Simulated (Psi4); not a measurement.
# C3H6O (acetone) at CAM-B3LYP/cc-pVDZ

Aim: the vertical ionisation energy of C3H6O (acetone) at CAM-B3LYP/cc-pVDZ, from 2 runs. 

The results are computed with Psi4 1.11.

1 further run of the same task is left out (set aside as unsound or not needed).

**What was measured.**

NIST CCCBDB quotes, for the gas: dipole moment 2.88 D.

The results are compared with them further down.

## 1. The system as given

C3H6O: 10 atoms, total charge 0, spin state singlet. SMILES: `CC(C)=O`. The coordinates come from a PBE0-D4/def2-TZVP relaxation.

Bond lengths: C1–C2 1.506 Å, C2–C3 1.506 Å, C2–O4 1.206 Å, C1–H5 1.093 Å, C1–H6 1.094 Å, C1–H7 1.088 Å, C3–H8 1.094 Å, C3–H9 1.088 Å, C3–H10 1.093 Å. Some angles: C1–C2–C3 116.4°, C1–C2–O4 121.8°, C3–C2–O4 121.8°, C2–C1–H5 110.6°, C2–C1–H6 109.7°, C2–C1–H7 110.1°, C2–C3–H8 109.7°, C2–C3–H9 110.1°, C2–C3–H10 110.6°, H5–C1–H6 106.8°.

## 2. A single-point energy at CAM-B3LYP/cc-pVDZ

File c3h6o.in:

```
memory 1600 MB

molecule molecule1 {
  0 1
  C     -0.763500     0.843700    -0.605500
  C      0.498000     0.046700    -0.400600
  C      0.525100    -0.866200     0.797100
  O      1.435000     0.134800    -1.154100
  H     -1.637300     0.186500    -0.611300
  H     -0.898500     1.540800     0.227000
  H     -0.707800     1.399400    -1.539600
  H     -0.233900    -1.646100     0.683600
  H      1.506700    -1.325600     0.895800
  H      0.276100    -0.314000     1.707400
  symmetry c1
  no_reorient
  no_com
}

set basis cc-pVDZ
set puream true
set e_convergence 1e-09
set d_convergence 1e-08
set scf_type pk
set dft_radial_points 99
set dft_spherical_points 590

result, w = energy("cam-b3lyp", return_wfn=True)
oeprop(w, "WIBERG_LOWDIN_INDICES", "LOWDIN_CHARGES", "DIPOLE", title="CAM-B3LYP")
```

Run with:

```
$ psi4 -i c3h6o.in -o c3h6o.out -n 1
```

c3h6o.out (excerpt; [...] marks lines left out):

```text
[...]
  Running in c1 symmetry.
[...]
  Nuclear repulsion =  119.918713603368218
[...]
  Multiplicity = 1
[...]
  Nalpha       = 16
  Nbeta        = 16
[...]
    Number of basis functions: 86
[...]
   @RKS iter   1:  -192.81982333342359   -4.39533e-01   8.25455e-03 ADIIS/DIIS
[...]
   @RKS iter  11:  -193.06254824169423   -3.18323e-12   2.95801e-09 DIIS
[...]
    Orbital Energies [Eh]
    ---------------------
    Doubly Occupied:
       1A    -19.198958     2A    -10.347918     3A    -10.262648
       4A    -10.262614     5A     -1.123017     6A     -0.853111
       7A     -0.791873     8A     -0.603070     9A     -0.530969
      10A     -0.530710    11A     -0.519416    12A     -0.467412
      13A     -0.460568    14A     -0.443080    15A     -0.411281
      16A     -0.308150
[...]
  @RKS Final Energy:  -193.06254824169423
   => Energetics <=
    Nuclear Repulsion Energy =            119.9187136033682179
    One-Electron Energy =                -498.3756274995774334
    Two-Electron Energy =                 204.9815204433246549
    DFT Exchange-Correlation Energy =     -19.5871547888096451
    Empirical Dispersion Energy =           0.0000000000000000
    VV10 Nonlocal Energy =                  0.0000000000000000
    Total Energy =                       -193.0625482416942305
[...]
 Multipole Moments:
 ------------------------------------------------------------------------------------
     Multipole            Electronic (a.u.)      Nuclear  (a.u.)        Total (a.u.)
 ------------------------------------------------------------------------------------
 L = 1.  Multiply by 2.5417464519 to convert [e a0] to [Debye]
 Dipole X            :        -22.2783090           21.4349745           -0.8433346
 Dipole Y            :         -2.0909173            2.0118024           -0.0791149
 Dipole Z            :         17.9200181          -17.2416722            0.6783459
 Magnitude           :                                                    1.0851846
[...]
```

Run time: 20 s. Hardware: 1 thread of Intel Xeon 6975P-C (Granite Rapids), shared host; peak memory 1.1 GiB.

## 3. The doublet cation, same level

File job.py:

```python
import psi4

psi4.set_memory('1600 MB')
psi4.set_num_threads(1)
psi4.set_output_file('run.log', False)

geom = psi4.geometry("""
1 2
C     -0.763500     0.843700    -0.605500
C      0.498000     0.046700    -0.400600
C      0.525100    -0.866200     0.797100
O      1.435000     0.134800    -1.154100
H     -1.637300     0.186500    -0.611300
H     -0.898500     1.540800     0.227000
H     -0.707800     1.399400    -1.539600
H     -0.233900    -1.646100     0.683600
H      1.506700    -1.325600     0.895800
H      0.276100    -0.314000     1.707400
units angstrom
symmetry c1
no_reorient
no_com
""")

options = {'basis': 'cc-pVDZ', 'reference': 'uks', 'puream': True, 'e_convergence': 1e-09, 'd_convergence': 1e-08, 'scf_type': 'pk', 'dft_radial_points': 99, 'dft_spherical_points': 590, 'maxiter': 200}
psi4.set_options(options)

energy_value, wavefunction = psi4.energy('cam-b3lyp', return_wfn=True)
psi4.oeprop(wavefunction, 'DIPOLE', 'WIBERG_LOWDIN_INDICES', 'LOWDIN_CHARGES')
print(f'total energy {energy_value:.8f} hartree = {energy_value * 27.211386:.5f} eV')
```

Run with:

```
$ python job.py
```

run.log (excerpt; [...] marks lines left out):

```text
[...]
  Running in c1 symmetry.
[...]
  Nuclear repulsion =  119.918713603368218
[...]
  Multiplicity = 2
[...]
  Nalpha       = 16
  Nbeta        = 15
[...]
    Number of basis functions: 86
[...]
   @UKS iter   1:  -192.58593589780824   -2.05646e-01   5.85661e-03 ADIIS/DIIS
[...]
   @UKS iter  14:  -192.71285893788502   -6.53699e-12   4.96818e-09 DIIS
[...]
   @S^2 Observed:                7.568018198E-01
[...]
    Orbital Energies [Eh]
    ---------------------
    Alpha Occupied:
       1A    -19.609542     2A    -10.657345     3A    -10.515832
       4A    -10.515797     5A     -1.499743     6A     -1.124466
       7A     -1.047274     8A     -0.899304     9A     -0.847620
      10A     -0.814713    11A     -0.810254    12A     -0.718039
      13A     -0.709601    14A     -0.697520    15A     -0.690388
      16A     -0.660398
    Alpha Virtual:
      17A     -0.247931    18A     -0.095975    19A     -0.038792
      20A     -0.032591    21A     -0.027631    22A      0.000071
      23A      0.000427    24A      0.008621    25A      0.082861
[...]
  @UKS Final Energy:  -192.71285893788502
   => Energetics <=
    Nuclear Repulsion Energy =            119.9187136033682179
    One-Electron Energy =                -489.3336001791406602
    Two-Electron Energy =                 196.0495152316750875
    DFT Exchange-Correlation Energy =     -19.3474875937876298
    Empirical Dispersion Energy =           0.0000000000000000
    VV10 Nonlocal Energy =                  0.0000000000000000
    Total Energy =                       -192.7128589378850165
[...]
 Multipole Moments:
 ------------------------------------------------------------------------------------
     Multipole            Electronic (a.u.)      Nuclear  (a.u.)        Total (a.u.)
 ------------------------------------------------------------------------------------
 L = 1.  Multiply by 2.5417464519 to convert [e a0] to [Debye]
 Dipole X            :        -21.3742831           21.4349745            0.0606914
 Dipole Y            :         -2.0059756            2.0118024            0.0058269
 Dipole Z            :         17.1929502          -17.2416722           -0.0487220
 Magnitude           :                                                    0.0780463
[...]
```

On the terminal:

```text
total energy -192.71285894 hartree = -5243.98399 eV
```

Run time: 33 s. Hardware: 1 thread of Intel Xeon 6975P-C (Granite Rapids), shared host; peak memory 1.1 GiB.

## 4. What came out

At CAM-B3LYP/cc-pVDZ:

| quantity | value |
| --- | --- |
| singlet C3H6O: total energy | -193.06255 Eh |
| singlet C3H6O: dipole moment | 2.76 D |
| singlet C3H6O: HOMO energy | -8.39 eV |
| singlet C3H6O: LUMO energy | 1.25 eV |
| singlet C3H6O: HOMO–LUMO gap | 9.64 eV |
| doublet cation: total energy | -192.71286 Eh |
| doublet cation: HOMO energy (highest over α and β) | -17.97 eV |
| doublet cation: LUMO energy (lowest over α and β) | -10.64 eV |
| doublet cation: ⟨S²⟩ | 0.757 |
| vertical ionisation energy (to the doublet cation) | 9.516 eV |

What this shows: The vertical ionisation energy comes to 9.52 eV (219 kcal/mol). −ε(HOMO) before ionisation, 8.39 eV, is 1.13 eV below this ionisation energy. At CAM-B3LYP/cc-pVDZ: The measured dipole moment is 2.88 D (NIST CCCBDB); the computed value is 0.12 D (4 %) too low.
